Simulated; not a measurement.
P (black phosphorus, Cmce) is relaxed with plane-wave PAW PBE+D3(BJ). What lattice parameters of the conventional cell result?

a = 3.323 Å, b = 10.198 Å, c = 4.160 Å.

Give the free coordinates with the occupied sites.

In one choice of origin and axes:

```csv
atom,site,symmetry,x,y,z
P,8f,m..,0.0000,0.3936,0.4283
```

Is it a metal or does it have a gap at this level?

No gap at this level.

Measured, for comparison: gap (eV) 0.35 [temperature not stated; as given in arXiv:1807.05623] against 0.00. The calculation is for a static lattice.

Symmetry was held in the PBE+D3(BJ) relaxation.

Potentials: the earlier of the program's two PAW sets.
